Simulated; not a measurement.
Problem. KTaO₃ (cubic perovskite, Pm-3m) is relaxed with LDA in a plane-wave PAW code. What lattice parameters of the conventional cell result?

Solution. a = 3.951 Å.

Problem. Is it a metal or does it have a gap at this level?

Solution. A gap of 2.14 eV, indirect.

Measured, for comparison: gap (eV) 3.64 [indirect; temperature not stated; as given in Burak Himmetoglu, Anderson Janotti, Journal of Physics Condensed Matter (2016), arXiv:1601.06205] against 2.14 (no spin–orbit coupling). The calculation is for a static lattice.

The cell was relaxed with LDA under the symmetry of its start. No spin polarisation was allowed. Spin–orbit coupling is left out wherever it is not named.

Potentials: the earlier of the program's two PAW sets. The files were generated under PBE; for other functionals the program regenerates the frozen cores, and for LDA and PBEsol the local potential too.
